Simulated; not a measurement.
CH3Cl2F (SMILES ClCl.CF), singlet: a trajectory.

Input (in.yaml):

```yaml
crystal:
  periodic: [false, false, false]
  atoms:
    - {symbol: Cl, position_ang: [-0.279155, 0.094279, -4.055354]}
    - {symbol: Cl, position_ang: [-0.145622, -0.502051, -2.164788]}
    - {symbol: C, position_ang: [0.086872, 0.138170, 1.276448]}
    - {symbol: F, position_ang: [0.045942, -1.057302, 0.584848]}
    - {symbol: H, position_ang: [0.962135, 0.704009, 0.952079]}
    - {symbol: H, position_ang: [0.153279, -0.078545, 2.344199]}
    - {symbol: H, position_ang: [-0.823452, 0.701241, 1.062569]}
basis:
  gaussian: {orbitals: def2-SVP}
hamiltonian: {xc: pbe0, dispersion: d4}
md: {n_steps: 40, timestep: 0.75, temperature: 700, ensemble: nvt_langevin, seed: 387, friction: 0.01, initial_velocities: maxwell_boltzmann}
```

Command:

```bash
dft run in.yaml --threads 4 --pin off --events-out ev --progress --plain --max-ram 9574MiB
```

Output of the program:

```
Functional definition: PBE0
  name "PBE0"
  cite "Adamo & Barone, J. Chem. Phys. 110, 6158 (1999) doi:10.1063/1.478522"
  cite "Perdew, Burke & Ernzerhof, Phys. Rev. Lett. 77, 3865 (1996) doi:10.1103/PhysRevLett.77.3865"
  parent pbe
  parameter a = 0.25
  parameter kappa = 0.804
  parameter beta = 0.06672455060314922
  exchange = (1 - a)*pbe_x(kappa = kappa, mu = beta*pi^2/3) + a*exact_x
  correlation = pbe_c(beta = beta)
815 factors; integrals over basis functions are off by at most 3.4e-4 eV
mean field evaluation 1: about -28822.0905 eV, gradient 2.6e1 eV
mean field evaluation 2: about -28822.3596 eV, gradient 2.4e1 eV
mean field evaluation 4: about -28823.5938 eV, gradient 1.2e0 eV
mean field evaluation 8: about -28823.6272 eV, gradient 3.3e-2 eV
mean field -28823.62723747 eV, -1059.2487636209 hartree, gradient 2.5e-5 eV, S^2 0.000000; 0 other end points of the search recorded, 0 dependent functions left out
the calculation of the forces begins
reference -28823.62725981 eV, -1059.2487644416 hartree; 26, 26 occupied and 53, 53 virtual orbitals, 815 factors
md step     0: t =     0.00 fs  T =   600.0 K  F+E_penalty+E_count = -28823.70541483 eV  E_kin = 0.542892 eV  (25 SCF iters)
md step     1: t =     0.75 fs  T =   558.4 K  F+E_penalty+E_count = -28823.68162774 eV  E_kin = 0.505280 eV  (29 SCF iters, 3 dispersion substeps)
md step     2: t =     1.50 fs  T =   544.6 K  F+E_penalty+E_count = -28823.64355863 eV  E_kin = 0.492757 eV  (29 SCF iters, 3 dispersion substeps)
md step     3: t =     2.25 fs  T =   497.4 K  F+E_penalty+E_count = -28823.60697770 eV  E_kin = 0.450088 eV  (29 SCF iters, 3 dispersion substeps)
md step     4: t =     3.00 fs  T =   449.7 K  F+E_penalty+E_count = -28823.58954678 eV  E_kin = 0.406928 eV  (29 SCF iters, 3 dispersion substeps)
md step     5: t =     3.75 fs  T =   427.0 K  F+E_penalty+E_count = -28823.59008990 eV  E_kin = 0.386345 eV  (29 SCF iters, 3 dispersion substeps)
md step     6: t =     4.50 fs  T =   429.4 K  F+E_penalty+E_count = -28823.59522042 eV  E_kin = 0.388553 eV  (29 SCF iters, 3 dispersion substeps)
md step     7: t =     5.25 fs  T =   378.7 K  F+E_penalty+E_count = -28823.59454614 eV  E_kin = 0.342614 eV  (29 SCF iters, 3 dispersion substeps)
md step     8: t =     6.00 fs  T =   352.6 K  F+E_penalty+E_count = -28823.59054732 eV  E_kin = 0.319059 eV  (29 SCF iters, 3 dispersion substeps)
md step     9: t =     6.75 fs  T =   320.1 K  F+E_penalty+E_count = -28823.58513728 eV  E_kin = 0.289622 eV  (29 SCF iters, 3 dispersion substeps)
md step    10: t =     7.50 fs  T =   360.2 K  F+E_penalty+E_count = -28823.57730663 eV  E_kin = 0.325956 eV  (29 SCF iters, 3 dispersion substeps)
md step    11: t =     8.25 fs  T =   415.0 K  F+E_penalty+E_count = -28823.57116263 eV  E_kin = 0.375501 eV  (29 SCF iters, 3 dispersion substeps)
md step    12: t =     9.00 fs  T =   393.6 K  F+E_penalty+E_count = -28823.57555448 eV  E_kin = 0.356134 eV  (29 SCF iters, 3 dispersion substeps)
md step    13: t =     9.75 fs  T =   427.3 K  F+E_penalty+E_count = -28823.60125555 eV  E_kin = 0.386627 eV  (29 SCF iters, 3 dispersion substeps)
md step    14: t =    10.50 fs  T =   422.4 K  F+E_penalty+E_count = -28823.63572304 eV  E_kin = 0.382220 eV  (29 SCF iters, 3 dispersion substeps)
md step    15: t =    11.25 fs  T =   458.2 K  F+E_penalty+E_count = -28823.65636577 eV  E_kin = 0.414606 eV  (29 SCF iters, 3 dispersion substeps)
md step    16: t =    12.00 fs  T =   466.2 K  F+E_penalty+E_count = -28823.65567068 eV  E_kin = 0.421835 eV  (29 SCF iters, 3 dispersion substeps)
md step    17: t =    12.75 fs  T =   450.2 K  F+E_penalty+E_count = -28823.64252475 eV  E_kin = 0.407376 eV  (26 SCF iters, 3 dispersion substeps)
md step    18: t =    13.50 fs  T =   470.2 K  F+E_penalty+E_count = -28823.62908008 eV  E_kin = 0.425467 eV  (30 SCF iters, 3 dispersion substeps)
md step    19: t =    14.25 fs  T =   476.0 K  F+E_penalty+E_count = -28823.62007055 eV  E_kin = 0.430669 eV  (30 SCF iters, 3 dispersion substeps)
md step    20: t =    15.00 fs  T =   498.1 K  F+E_penalty+E_count = -28823.62103171 eV  E_kin = 0.450672 eV  (30 SCF iters, 3 dispersion substeps)
md step    21: t =    15.75 fs  T =   496.4 K  F+E_penalty+E_count = -28823.62762495 eV  E_kin = 0.449116 eV  (30 SCF iters, 3 dispersion substeps)
md step    22: t =    16.50 fs  T =   506.7 K  F+E_penalty+E_count = -28823.63309920 eV  E_kin = 0.458452 eV  (30 SCF iters, 3 dispersion substeps)
md step    23: t =    17.25 fs  T =   480.0 K  F+E_penalty+E_count = -28823.63089749 eV  E_kin = 0.434330 eV  (30 SCF iters, 3 dispersion substeps)
md step    24: t =    18.00 fs  T =   448.7 K  F+E_penalty+E_count = -28823.62249936 eV  E_kin = 0.405961 eV  (30 SCF iters, 3 dispersion substeps)
md step    25: t =    18.75 fs  T =   473.5 K  F+E_penalty+E_count = -28823.61475358 eV  E_kin = 0.428453 eV  (30 SCF iters, 3 dispersion substeps)
md step    26: t =    19.50 fs  T =   466.7 K  F+E_penalty+E_count = -28823.60945858 eV  E_kin = 0.422290 eV  (30 SCF iters, 3 dispersion substeps)
md step    27: t =    20.25 fs  T =   482.5 K  F+E_penalty+E_count = -28823.61392783 eV  E_kin = 0.436562 eV  (30 SCF iters, 3 dispersion substeps)
md step    28: t =    21.00 fs  T =   542.6 K  F+E_penalty+E_count = -28823.62199924 eV  E_kin = 0.490935 eV  (30 SCF iters, 3 dispersion substeps)
md step    29: t =    21.75 fs  T =   550.5 K  F+E_penalty+E_count = -28823.61688154 eV  E_kin = 0.498100 eV  (30 SCF iters, 3 dispersion substeps)
md step    30: t =    22.50 fs  T =   482.0 K  F+E_penalty+E_count = -28823.59506811 eV  E_kin = 0.436080 eV  (31 SCF iters, 3 dispersion substeps)
md step    31: t =    23.25 fs  T =   402.9 K  F+E_penalty+E_count = -28823.56333093 eV  E_kin = 0.364554 eV  (30 SCF iters, 3 dispersion substeps)
md step    32: t =    24.00 fs  T =   400.4 K  F+E_penalty+E_count = -28823.53181015 eV  E_kin = 0.362246 eV  (30 SCF iters, 3 dispersion substeps)
md step    33: t =    24.75 fs  T =   427.0 K  F+E_penalty+E_count = -28823.50930617 eV  E_kin = 0.386381 eV  (30 SCF iters, 3 dispersion substeps)
md step    34: t =    25.50 fs  T =   411.6 K  F+E_penalty+E_count = -28823.49968236 eV  E_kin = 0.372424 eV  (30 SCF iters, 3 dispersion substeps)
md step    35: t =    26.25 fs  T =   437.9 K  F+E_penalty+E_count = -28823.50703959 eV  E_kin = 0.396229 eV  (26 SCF iters, 3 dispersion substeps)
md step    36: t =    27.00 fs  T =   481.8 K  F+E_penalty+E_count = -28823.52815187 eV  E_kin = 0.435928 eV  (30 SCF iters, 3 dispersion substeps)
md step    37: t =    27.75 fs  T =   539.1 K  F+E_penalty+E_count = -28823.54803013 eV  E_kin = 0.487818 eV  (30 SCF iters, 3 dispersion substeps)
md step    38: t =    28.50 fs  T =   515.5 K  F+E_penalty+E_count = -28823.55239627 eV  E_kin = 0.466420 eV  (30 SCF iters, 3 dispersion substeps)
md step    39: t =    29.25 fs  T =   494.6 K  F+E_penalty+E_count = -28823.54880728 eV  E_kin = 0.447524 eV  (30 SCF iters, 3 dispersion substeps)
md step    40: t =    30.00 fs  T =   546.1 K  F+E_penalty+E_count = -28823.54063558 eV  E_kin = 0.494091 eV  (27 SCF iters, 3 dispersion substeps)
Total energy: -28823.54065790 eV, -1059.2455818801 hartree
Atom 0 at    -0.437024     0.193471    -4.130961 Å, force     0.269364    -0.587828     1.548785 eV/Å
Atom 1 at    -0.111330    -0.551754    -2.132556 Å, force    -0.272932     0.588139    -1.395610 eV/Å
Atom 2 at     0.219397     0.151980     1.414145 Å, force    -1.262264     0.035038    -0.698303 eV/Å
Atom 3 at     0.052092    -0.993037     0.696050 Å, force    -0.262674    -0.451016    -0.708892 eV/Å
Atom 4 at     1.222349     0.123576     1.762869 Å, force     1.301468     0.476463     0.722467 eV/Å
Atom 5 at    -0.506308     0.131292     2.233998 Å, force     0.022111     0.206464     0.337140 eV/Å
Atom 6 at     0.017649     1.040949     0.776152 Å, force     0.204928    -0.267261     0.194412 eV/Å
Dipole moment:     0.056147     0.284138     0.296542 e Å

[the SCF lines of later steps are left out]
```

The lines “mean field evaluation” count trial sets of orbitals through the whole run, from several starts and some on an approximate energy, so they need not fall steadily or lie above the final value.

Hardware: 4 CPU threads of an AMD EPYC 9R45, shared host. Wall time about 15 s.
